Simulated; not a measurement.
# BSiHO+ (doublet): correlated methods under varied settings

Aim: run BSiHO+ (doublet) at one geometry under a spread of methods and options, and see what each costs and gives.

The runs use an electronic-structure code, Gaussian basis; the settings change from run to run.

27 further runs of the same task are left out: 9 that didn't finish, 18 set aside as unsound or not needed.

**1. The geometry**

The geometry is a PBE0/def2-TZVP stationary point (not a proven minimum) of the parent state, kept for this charge and spin.

4 atoms, charge 1, spin multiplicity 2.

Atoms are counted from 1 here; the program's logs count them from 0.

Bond lengths: B1–O2 1.301 Å, B1–H4 1.196 Å, O2–Si3 1.661 Å. Angles: O2–B1–H4 128.4°, B1–O2–Si3 176.8°.

Coordinates:

```xyz
4

B     0.0000   -0.2896    0.8567
O     0.0000   -0.1716   -0.4392
Si    0.0000   -0.1148   -2.0996
H     0.0000    0.5761    1.6821
```

**2. HF/6-31G***

The input, in.yaml:

```yaml
crystal:
  periodic: [false, false, false]
  atoms:
    - {symbol: B, position_ang: [0.000012, -0.289616, 0.856663]}
    - {symbol: O, position_ang: [-0.000018, -0.171632, -0.439229]}
    - {symbol: Si, position_ang: [0.000003, -0.114843, -2.099559]}
    - {symbol: H, position_ang: [0.000004, 0.576091, 1.682126]}
basis:
  gaussian: {orbitals: "6-31G*"}
total_charge: 1
magnetization: {spin_polarized: false, initial_magnetization: 1}
hamiltonian: {xc: hf}
output: {orbitals: {seedname: orbitals}}
```

Command:

```console
> dft run in.yaml --threads 1 --pin off --events-out ev --progress --plain --max-ram 2393MiB
```

What it wrote:

```text
Functional definition: HF
  name "HF"
  cite "Fock, Z. Phys. 61, 126 (1930) doi:10.1007/BF01340294"
  parent pbe
  exchange = exact_x
  correlation = 0
464 factors; integrals over basis functions are off by at most 1.1e-3 eV
mean field evaluation 1: about -10570.5550 eV, gradient 6.2e1 eV
mean field evaluation 2: about -10570.5918 eV, gradient 6.2e1 eV
mean field evaluation 4: about -10578.2281 eV, gradient 3.9e0 eV
mean field evaluation 8: about -10578.3729 eV, gradient 1.7e0 eV
mean field evaluation 16: about -10578.4778 eV, gradient 1.3e-2 eV
mean field evaluation 32: about -10578.4711 eV, gradient 5.2e-1 eV
mean field evaluation 64: about -10578.0313 eV, gradient 2.5e-1 eV
mean field evaluation 96: about -10577.9793 eV, gradient 7.0e-1 eV
mean field evaluation 128: about -10578.1897 eV, gradient 3.9e0 eV
mean field -10578.47781998 eV, -388.7518895344 hartree, gradient 3.8e-5 eV, S^2 0.750000; 3 other end points of the search recorded, 0 dependent functions left out
reference -10578.47781998 eV, -388.7518895344 hartree; 14, 13 occupied and 37, 38 virtual orbitals, 464 factors
Total energy: -10578.47781998 eV, -388.7518895344 hartree
```

Run time: 1.4 s. Hardware: 1 thread of Arm Neoverse N1, shared host.

**3. CCSD on UHF/cc-pVDZ**

in.yaml: that of step 2 with these lines changed.

```diff
@@ -8,6 +8,5 @@
 basis:
-  gaussian: {orbitals: "6-31G*"}
+  gaussian: {orbitals: cc-pVDZ, point_charges: [{charge: 1.00, position_ang: [3.817, 0.225, -0.205]}]}
 total_charge: 1
-magnetization: {spin_polarized: false, initial_magnetization: 1}
-hamiltonian: {xc: hf}
-output: {orbitals: {seedname: orbitals}}
+magnetization: {spin_polarized: true, initial_magnetization: 1}
+correlation: {method: ccsd, electrons: valence}
```

Same command.

What it wrote, shortened:

```text
Functional definition: HF
  name "HF"
  cite "Fock, Z. Phys. 61, 126 (1930) doi:10.1007/BF01340294"
  parent pbe
[...]
487 factors; integrals over basis functions are off by at most 9.0e-4 eV
[...]
mean field -10575.59965439 eV, -388.6461188998 hartree, gradient 2.4e-6 eV, S^2 0.774064; 9 other end points of the search recorded, 0 dependent functions left out
7 core orbitals not correlated: weight in the atoms' cores, before any rotation towards them, 1.000 or more for the frozen orbitals, at most 0.000 for the correlated occupied ones
reference -10575.59965439 eV, -388.6461188998 hartree; 7, 6 occupied and 37, 38 virtual orbitals, 487 factors
second order -8.21889584 eV of doubles, -0.00000000 eV of singles
cycle   1  -8.44345484 eV  change   -2.2e-1 eV  update   1.1e-1
[...]
cycle  14  -8.97793812 eV  change   -3.4e-6 eV  update   1.1e-5
Total energy: -10584.57759251 eV, -388.9760520402 hartree
```

Run time: 11 s. Hardware: 1 thread of Arm Neoverse N1, shared host.

From the report: ⟨S²⟩ of the determinant 0.774 (pure doublet: 0.75); correlation -8.9779 eV; T1 0.049; largest double amplitude 0.09.

**4. BCCD on ROHF/cc-pVDZ**

The input, in.yaml:

```yaml
crystal:
  periodic: [false, false, false]
  atoms:
    - {symbol: B, position_ang: [0.000012, -0.289616, 0.856663]}
    - {symbol: O, position_ang: [-0.000018, -0.171632, -0.439229]}
    - {symbol: Si, position_ang: [0.000003, -0.114843, -2.099559]}
    - {symbol: H, position_ang: [0.000004, 0.576091, 1.682126]}
basis:
  gaussian: {orbitals: cc-pVDZ}
total_charge: 1
magnetization: {spin_polarized: false, initial_magnetization: 1}
correlation: {method: bccd, electrons: valence}
scf: {omitted_lower_state_checks: [cluster_reference]}
output: {forces: true}
```

The command is unchanged.

What it wrote, shortened:

```text
Functional definition: HF
  name "HF"
  cite "Fock, Z. Phys. 61, 126 (1930) doi:10.1007/BF01340294"
  parent pbe
[...]
487 factors; integrals over basis functions are off by at most 9.0e-4 eV
[...]
mean field -10578.88756573 eV, -388.7669474132 hartree, gradient 3.6e-6 eV, S^2 0.750000; 8 other end points of the search recorded, 0 dependent functions left out
7 core orbitals not correlated: weight in the atoms' cores, before any rotation towards them, 1.000 or more for the frozen orbitals, at most 0.000 for the correlated occupied ones
reference -10578.88756573 eV, -388.7669474132 hartree; 7, 6 occupied and 37, 38 virtual orbitals, 487 factors
second order -8.20809327 eV of doubles, -0.03376177 eV of singles
cycle   1  -8.47797677 eV  change   -2.4e-1 eV  update   1.2e-1
[...]
cycle  19  -9.06599054 eV  change    4.0e-7 eV  update   3.9e-7
[...]
Total energy: -10587.95355627 eV, -389.1001164203 hartree
Atom 0 at     0.000012    -0.289616     0.856663 Å, force    -0.000024     0.672900     0.507348 eV/Å
Atom 1 at    -0.000018    -0.171632    -0.439229 Å, force     0.000017    -0.328500    -0.216864 eV/Å
Atom 2 at     0.000003    -0.114843    -2.099559 Å, force    -0.000007    -0.013185    -0.677823 eV/Å
Atom 3 at     0.000004     0.576091     1.682126 Å, force     0.000014    -0.331215     0.387339 eV/Å
Dipole moment:     0.000009     0.022272    -0.082907 e Å
Checks for a lower state left out: cluster_reference
```

It took 12 s on 1 thread of Arm Neoverse N1, shared host.

From the report: correlation -9.0660 eV; largest double amplitude 0.10.

**5. BCCD on UHF/cc-pVDZ**

in.yaml: that of step 4 with these lines changed.

```diff
@@ -10,5 +10,3 @@
 total_charge: 1
-magnetization: {spin_polarized: false, initial_magnetization: 1}
-correlation: {method: bccd, electrons: valence}
-scf: {omitted_lower_state_checks: [cluster_reference]}
-output: {forces: true}
+magnetization: {spin_polarized: true, initial_magnetization: 1}
+correlation: {method: bccd, electrons: outside_noble_gas}
```

Launched as before.

What it wrote, shortened:

```text
Functional definition: HF
  name "HF"
  cite "Fock, Z. Phys. 61, 126 (1930) doi:10.1007/BF01340294"
  parent pbe
[...]
487 factors; integrals over basis functions are off by at most 9.0e-4 eV
[...]
mean field -10578.97226929 eV, -388.7700602113 hartree, gradient 2.6e-6 eV, S^2 0.782502; 10 other end points of the search recorded, 0 dependent functions left out
determinant -10578.97226929 eV, -388.7700602113 hartree, with singles and doubles -10587.96519298 eV, -389.1005440616 hartree
determinant -10578.53767780 eV, -388.7540892687 hartree, with singles and doubles -10587.49285533 eV, -389.0831859730 hartree
determinant -10578.97226929 eV, -388.7700602113 hartree, with singles and doubles -10587.97491811 eV, -389.1009014533 hartree
determinant -10578.53767780 eV, -388.7540892687 hartree, with singles and doubles -10587.49448077 eV, -389.0832457068 hartree
7 core orbitals not correlated: weight in the atoms' cores, before any rotation towards them, 1.000 or more for the frozen orbitals, at most 0.000 for the correlated occupied ones
reference -10578.97226929 eV, -388.7700602113 hartree; 7, 6 occupied and 37, 38 virtual orbitals, 487 factors
second order -8.24501756 eV of doubles, -0.00000000 eV of singles
cycle   1  -8.97464768 eV  change    2.8e-2 eV  update   3.3e-2
[...]
cycle  13  -8.98161977 eV  change   -6.5e-6 eV  update   4.8e-6
Total energy: -10587.95388906 eV, -389.1001286500 hartree
```

Wall time 13 s (1 thread of Arm Neoverse N1, shared host).

From the report: ⟨S²⟩ of the determinant 0.783 (pure doublet: 0.75); correlation -8.9816 eV; largest double amplitude 0.10.

**6. MP2 on UHF/def2-SVP**

in.yaml: that of step 5 with these lines changed.

```diff
@@ -8,5 +8,7 @@
 basis:
-  gaussian: {orbitals: cc-pVDZ}
+  gaussian: {orbitals: def2-SVP}
 total_charge: 1
 magnetization: {spin_polarized: true, initial_magnetization: 1}
-correlation: {method: bccd, electrons: outside_noble_gas}
+correlation: {method: mp2, electrons: all}
+scf: {lower_state_search: full}
+output: {forces: true}
```

Same command.

What it wrote, shortened:

```text
Functional definition: HF
  name "HF"
  cite "Fock, Z. Phys. 61, 126 (1930) doi:10.1007/BF01340294"
  parent pbe
[...]
490 factors; integrals over basis functions are off by at most 1.3e-3 eV
[...]
mean field -10574.25797664 eV, -388.5968131520 hartree, gradient 1.8e-6 eV, S^2 0.776772; 12 other end points of the search recorded, 0 dependent functions left out
reference -10574.25797664 eV, -388.5968131520 hartree; 14, 13 occupied and 37, 38 virtual orbitals, 490 factors
second order -8.58064326 eV of doubles, -0.00000000 eV of singles
[...]
Total energy: -10582.83861990 eV, -388.9121459758 hartree
Atom 0 at     0.000012    -0.289616     0.856663 Å, force    -0.000028     0.691946     0.758185 eV/Å
Atom 1 at    -0.000018    -0.171632    -0.439229 Å, force     0.000042    -0.249542    -1.265048 eV/Å
Atom 2 at     0.000003    -0.114843    -2.099559 Å, force    -0.000026    -0.029907     0.315874 eV/Å
Atom 3 at     0.000004     0.576091     1.682126 Å, force     0.000012    -0.412497     0.190988 eV/Å
Dipole moment:     0.000008     0.035264    -0.131899 e Å
```

It took 4.6 s on 1 thread of Arm Neoverse N1, shared host.

From the report: ⟨S²⟩ of the determinant 0.777 (pure doublet: 0.75).

**7. BCCD/cc-pVDZ**

in.yaml: that of step 6 with these lines changed.

```diff
@@ -8,7 +8,7 @@
 basis:
-  gaussian: {orbitals: def2-SVP}
+  gaussian: {orbitals: cc-pVDZ}
 total_charge: 1
 magnetization: {spin_polarized: true, initial_magnetization: 1}
-correlation: {method: mp2, electrons: all}
-scf: {lower_state_search: full}
-output: {forces: true}
+hamiltonian: {xc: {name: r2SCAN}}
+correlation: {method: bccd, electrons: valence}
+scf: {lower_state_search: light}
```

Same command.

What it wrote, shortened:

```text
Functional definition: r2SCAN
  name "r2SCAN"
  cite "Furness, Kaplan, Ning, Perdew & Sun, J. Phys. Chem. Lett. 11, 8208 (2020) doi:10.1021/acs.jpclett.0c02405"
  cite "Furness, Kaplan, Ning, Perdew & Sun, J. Phys. Chem. Lett. 11, 9248 (2020) doi:10.1021/acs.jpclett.0c03077"
  parent r2scan
[...]
487 factors; integrals over basis functions are off by at most 9.0e-4 eV
[...]
mean field -10605.84651463 eV, -389.7576705118 hartree, gradient 3.4e-6 eV, S^2 0.771045; 3 other end points of the search recorded, 0 dependent functions left out
7 core orbitals not correlated: weight in the atoms' cores, before any rotation towards them, 1.000 or more for the frozen orbitals, at most 0.000 for the correlated occupied ones
reference -10578.49650508 eV, -388.7525761991 hartree; 7, 6 occupied and 37, 38 virtual orbitals, 487 factors
second order -8.83468863 eV of doubles, -0.26893042 eV of singles
cycle   1  -8.93294879 eV  change   -3.4e-1 eV  update   9.2e-2
[...]
cycle  15  -9.40307385 eV  change   -5.1e-7 eV  update   3.6e-6
WARN: these amplitudes may be one of several solutions (largest doubles amplitude 0.10, level shift 2.09 eV)
Total energy: -10587.89957893 eV, -389.0981327896 hartree
```

Run time: 14 s. Hardware: 1 thread of Arm Neoverse N1, shared host.

From the report: ⟨S²⟩ of the determinant 0.771 (pure doublet: 0.75); correlation -9.4031 eV; largest double amplitude 0.10. The report flags that the cluster equations may have other roots.

**8. The runs in one table**

Where basis and cores are those of an earlier UCCSDT(Q)/cc-pVDZ run (-10588.3750 eV), and the state is the same kind, the miss against it is given. † marks a result that the program doubts.

| level | correlated | functions | energy (eV) | from UCCSDT(Q) (meV) | time |
| --- | --- | --- | --- | --- | --- |
| HF/6-31G* |  | 51 | -10578.4778 |  | 1.4 s |
| CCSD on UHF/cc-pVDZ (beside a point charge) | valence | 51 | -10584.5776 |  | 11 s |
| BCCD on ROHF/cc-pVDZ | valence | 51 | -10587.9536 | 421.4 | 12 s |
| BCCD on UHF/cc-pVDZ | outside noble gas | 51 | -10587.9539 | 421.1 | 13 s |
| MP2 on UHF/def2-SVP | all | 51 | -10582.8386 |  | 4.6 s |
| BCCD/cc-pVDZ (on r2SCAN orbitals) † | valence | 51 | -10587.8996 | 475.4 | 14 s |

**9. Outcome**

| quantity | value |
| --- | --- |
| runs | 6 |
| quickest | HF/6-31G*, 1.4 s |
| slowest | BCCD/cc-pVDZ (on r2SCAN orbitals) †, 14 s |

What this shows: Total energies in different bases, with other cores or another treatment of relativity can't be set against each other. BCCD/cc-pVDZ (on r2SCAN orbitals) † took 9 times as long as HF/6-31G*; the jobs differ in more than the method. Among the correlated runs with a miss given, it spans +421 to +475 meV. Cores frozen from Kohn-Sham orbitals shift the total energy.
